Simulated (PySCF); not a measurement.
**OH (SMILES [OH]): UCCSD(T)/6-31G**

What is the vertical doublet–quartet gap of OH at UCCSD(T)/6-31G? Input form: a Python script.

Program for the calculation: PySCF 2.14.0.

9 further runs of the same task are left out: 9 set aside as unsound or not needed.

**What is known from experiment.**

The best established values for the free radical concern the A ²Σ⁺–X ²Π transition. Comb-referenced laser-induced fluorescence on a cold molecular beam puts the v = 0 origin of A at 971954529.2 MHz for ¹⁶OH and at 973940524.8 MHz for ¹⁶OD, the latter with errors of 0.021 and 0.062 MHz [1]. These are origins of an effective Hamiltonian written in N². The stretch is softer in A than in X, so zero-point energy lowers the origin by roughly 280 cm⁻¹ in OH and 200 cm⁻¹ in OD relative to the difference between the potential minima.

For OD, a fit to earlier term values gives 32528.873 cm⁻¹, counted from the lowest X level [2]. This is about 42 cm⁻¹ above the beam value because the zero of energy differs.

The rotational constants of A (v = 0) are 508601.5809 ± 0.0053 MHz for OH and 271124.841 ± 0.013 MHz for OD [1]. For X (v = 0), a global fit from earlier work gives 555661.4693 and 296158.6891 MHz [1], while another set based on earlier data has 18.5504 and 9.8831 cm⁻¹ [2]. The two OH values differ by about 0.016 cm⁻¹, probably through the form of the Hamiltonian. The spin-orbit constant of X in OH, also from earlier data, is −139.0746 cm⁻¹ [2].

Hyperfine constants of A (v = 0) come from fits that join the beam lines to earlier splittings. For the proton, b_F is 772.077 ± 0.026 MHz and c is 161.732 ± 0.068 MHz; for the deuteron they are 118.468 ± 0.020 and 24.863 ± 0.056 MHz, with eQq₀ = 0.277 ± 0.026 MHz [1]. The ratios of H to D, near 6.5, are those expected from the nuclear moments.

The D ²Σ⁻ state was measured by vacuum-ultraviolet Fourier-transform absorption in discharges through water vapour and helium. Counted from the lowest X level, its v = 0 and v = 1 origins are 81798.3457 ± 0.0084 and 84361.745 ± 0.033 cm⁻¹ in OH, and 81904.8700 ± 0.0092 and 83813.5024 ± 0.0059 cm⁻¹ in OD [2]. The vibrational intervals are thus 2563.40 and 1908.63 cm⁻¹. In OD, B is 8.22893 ± 0.00045 cm⁻¹ for v = 0 and 8.0568 ± 0.0059 cm⁻¹ for v = 1 [2].

Matrix values are less direct. The OH stretch lies at 3548.5 cm⁻¹ in irradiated, carbon-doped solid argon at 10 K [4]. A harmonic frequency for the free radical should be roughly 190 cm⁻¹ higher, mostly through anharmonicity, with some 20 cm⁻¹ due to the matrix. In solid neon at 7 K, OH from photolysed trace water shows sharp lines at 308 and 283 nm [3], which match the 0–0 and 1–0 bands of A–X.

The most doubtful value for structural comparison is B = 15.201 ± 0.014 cm⁻¹ for D (v = 0) in OH, a locally perturbed level fitted with higher-order terms [2]. It is about two per cent below what mass scaling from OD gives.

Sources

[1] "Precision spectra of $A\, ^2\Sigma^+,v'=0 \leftarrow X\, ^2\Pi_{3/2},v''=0,J''=3/2$ transitions in $^{16}$OH and $^{16}$OD" (2018, arXiv:1805.10194)
[2] "High-resolution one-photon absorption spectroscopy of the $D\,{}^2\Sigma^- \leftarrow X\,{}^2\Pi$ system of radical OH and OD" (2017, arXiv:1709.02509)
[3] "Can neutral and ionized PAHs be carriers of the UV extinction bump and the diffuse interstellar bands?" (2011, arXiv:1108.2972)
[4] "Laboratory experiments on the low temperature formation of carbonaceous grains in the ISM" (2017, arXiv:1710.08445)

The runs below aren't set against these values.

### 1 The structure to begin with

The species is OH (2 atoms), meant as a doublet with charge 0. As SMILES, `[OH]`. The shape is that of a GFN2-xTB optimisation.

Bond lengths: O1–H2 0.963 Å.

### 2 The energy at UCCSD(T)/6-31G

input.py

```python
from pyscf import gto, scf, cc

molecule = gto.M(
    atom='''
O      0.778133    -0.249123     0.401435
H     -0.778133     0.249123    -0.401435
''',
    max_memory=1860,
    spin=1,
    verbose=4,
    unit='bohr',
    basis='6-31g',
)

mf = scf.UHF(molecule)
mf.conv_tol = 1e-10
mf.kernel()
if not mf.converged:
    mf = mf.newton().run(mf.mo_coeff, mf.mo_occ)

mycc = cc.CCSD(mf, frozen=1)
mycc.kernel()
e_t = mycc.ccsd_t()
etot = mycc.e_tot + e_t
print('E(%s) = %.9f' % ('CCSD(T)', etot))
```

On the command line:

```sh
$ OMP_NUM_THREADS=1 python input.py
```

The program printed:

```text
PySCF version 2.14.0

[INPUT] num. atoms = 2
[INPUT] num. electrons = 9
[INPUT] charge = 0
[INPUT] spin (= nelec alpha-beta = 2S) = 1
[INPUT] symmetry False subgroup None
[INPUT] Mole.unit = bohr
[INPUT] Symbol           X                Y                Z      unit          X                Y                Z       unit  Magmom
[INPUT]  1 O      0.411770250665  -0.131830214316   0.212430253666 AA    0.778133000000  -0.249123000000   0.401435000000 Bohr   0.0
[INPUT]  2 H     -0.411770250665   0.131830214316  -0.212430253666 AA   -0.778133000000   0.249123000000  -0.401435000000 Bohr   0.0

nuclear repulsion = 4.39400410948526
number of shells = 7
number of NR pGTOs = 26
number of NR cGTOs = 11
basis = 6-31g
ecp = {}

******** <class 'pyscf.scf.uhf.UHF'> ********
method = UHF
initial guess = minao
damping factor = 0
level_shift factor = 0
DIIS = <class 'pyscf.scf.diis.CDIIS'>
diis_start_cycle = 1
diis_space = 8
diis_damp = 0
SCF conv_tol = 1e-10
SCF conv_tol_grad = None
SCF max_cycles = 50
direct_scf = True
direct_scf_tol = 1e-13
number electrons alpha = 5  beta = 4
Set gradient conv threshold to 1e-05
init E= -75.0191962939721
[... the frontier-level lines of each cycle are left out ...]


cycle= 1 E= -75.3509612592306  delta_E= -0.332  |g|= 0.136  |ddm|= 0.82
cycle= 2 E= -75.362022184984  delta_E= -0.0111  |g|= 0.0359  |ddm|= 0.144
cycle= 3 E= -75.3628881092106  delta_E= -0.000866  |g|= 0.016  |ddm|= 0.0353
cycle= 4 E= -75.3630815292531  delta_E= -0.000193  |g|= 0.00713  |ddm|= 0.0154
cycle= 5 E= -75.363153626722  delta_E= -7.21e-05  |g|= 0.00234  |ddm|= 0.0133
cycle= 6 E= -75.3631649749293  delta_E= -1.13e-05  |g|= 0.000806  |ddm|= 0.00611
cycle= 7 E= -75.3631664912522  delta_E= -1.52e-06  |g|= 0.000181  |ddm|= 0.0028
cycle= 8 E= -75.3631665432737  delta_E= -5.2e-08  |g|= 2.44e-05  |ddm|= 0.000491
cycle= 9 E= -75.3631665439624  delta_E= -6.89e-10  |g|= 2.25e-06  |ddm|= 5.06e-05
cycle= 10 E= -75.3631665439677  delta_E= -5.29e-12  |g|= 4.92e-07  |ddm|= 4.04e-06
Extra cycle  E= -75.363166543968  delta_E= -2.84e-13  |g|= 1.91e-07  |ddm|= 7.03e-07
converged SCF energy = -75.363166543968  <S^2> = 0.75364436  2S+1 = 2.003641

******** <class 'pyscf.cc.uccsd.UCCSD'> ********
CC2 = 0
CCSD nocc = (np.int64(4), np.int64(3)), nmo = (10, 10)
frozen orbitals 1
max_cycle = 50
direct = 0
conv_tol = 1e-07
conv_tol_normt = 1e-06
diis_space = 6
diis_start_cycle = 0
diis_start_energy_diff = 1e+09
Init t2, MP2 energy = -0.087953091673205
Init E_corr(UCCSD) = -0.0879530916732376
cycle = 1  E_corr(UCCSD) = -0.0942310318618137  dE = -0.00627794019  norm(t1,t2) = 0.0284756
cycle = 2  E_corr(UCCSD) = -0.0962974362331451  dE = -0.00206640437  norm(t1,t2) = 0.010763
cycle = 3  E_corr(UCCSD) = -0.0975847458447745  dE = -0.00128730961  norm(t1,t2) = 0.00533465
cycle = 4  E_corr(UCCSD) = -0.097637813498311  dE = -5.30676535e-05  norm(t1,t2) = 0.00173189
cycle = 5  E_corr(UCCSD) = -0.0976344929879126  dE = 3.3205104e-06  norm(t1,t2) = 0.000719788
cycle = 6  E_corr(UCCSD) = -0.0976433006677189  dE = -8.80767981e-06  norm(t1,t2) = 0.000278051
cycle = 7  E_corr(UCCSD) = -0.0976426376651712  dE = 6.63002548e-07  norm(t1,t2) = 7.56918e-05
cycle = 8  E_corr(UCCSD) = -0.097642537039489  dE = 1.00625682e-07  norm(t1,t2) = 1.5005e-05
cycle = 9  E_corr(UCCSD) = -0.0976424525637442  dE = 8.44757448e-08  norm(t1,t2) = 4.48177e-06
cycle = 10  E_corr(UCCSD) = -0.097642417395418  dE = 3.51683262e-08  norm(t1,t2) = 8.92025e-07
UCCSD converged
E(UCCSD) = -75.46080896136338  E_corr = -0.09764241739541796
UCCSD(T) correction = -0.000540572257139597
E(CCSD(T)) = -75.461349534
```

It took 0.6 s on 1 thread of Intel Xeon Platinum 8375C at 2.90GHz (Ice Lake), shared host; peak memory 0.1 GiB.

### 3 The quartet, same level

mol.xyz

```xyz
2
HO
O      0.411770    -0.131830     0.212430
H     -0.411770     0.131830    -0.212430
```

job.py

```python
from pyscf import gto, cc

mol = gto.M(
    atom='mol.xyz',
    verbose=3,
    max_memory=1860,
    spin=3,
    basis='6-31g',
    charge=0,
)

mf = mol.UHF()
mf.conv_tol = 1e-10
mf.kernel()
if not mf.converged:
    mf = mf.newton().run(mf.mo_coeff, mf.mo_occ)

mycc = cc.CCSD(mf, frozen=1)
mycc.kernel()
e_t = mycc.ccsd_t()
e_tot = mycc.e_tot + e_t
print('E = %.10f Eh' % e_tot)
```

On the command line:

```sh
$ OMP_NUM_THREADS=1 python job.py
```

The program printed:

```text
WARN: HOMO 0.174306366185952 >= LUMO -0.431284236824765

converged SCF energy = -75.1034883053257  <S^2> = 3.7555267  2S+1 = 4.0027624
E(UCCSD) = -75.1654214750053  E_corr = -0.06193316967956239
UCCSD(T) correction = -0.000448404873148255
E = -75.1658698799 Eh
```

Run time: 0.66 s. Hardware: 1 thread of Intel Xeon Platinum 8375C at 2.90GHz (Ice Lake), shared host; peak memory 0.12 GiB.

### 4 Outcome

At UCCSD(T)/6-31G, 1 core orbital frozen:

| quantity | value |
| --- | --- |
| doublet: total energy | -75.46135 Eh |
| doublet: dipole moment (Hartree–Fock density) | 2.14 D |
| doublet: HOMO energy (Hartree–Fock orbitals) (highest over α and β) | -13.70 eV |
| doublet: LUMO energy (Hartree–Fock orbitals) (lowest over α and β) | 3.42 eV |
| doublet: correlation energy (1 core orbital frozen) | -98.2 mEh |
| doublet: (T) correction | -0.54 mEh |
| doublet: ⟨S²⟩ of the reference determinant | 0.754 |
| doublet: T1 diagnostic | 0.006 |
| quartet: total energy | -75.16587 Eh |
| quartet: dipole moment (Hartree–Fock density) | 2.45 D |
| quartet: HOMO energy (Hartree–Fock orbitals) (highest over α and β) | -4.60 eV |
| quartet: LUMO energy (Hartree–Fock orbitals) (lowest over α and β) | 0.31 eV |
| quartet: correlation energy (1 core orbital frozen) | -62.4 mEh |
| quartet: (T) correction | -0.45 mEh |
| quartet: ⟨S²⟩ of the reference determinant | 3.756 |
| quartet: T1 diagnostic | 0.005 |
| vertical energy of the quartet above the doublet | 8.040 eV |

At this shape the quartet lies 8.04 eV (185 kcal/mol) above the doublet. The triples (doublet) make up 0.6 % of the correlation energy. The triples (quartet) make up 0.7 % of the correlation energy.
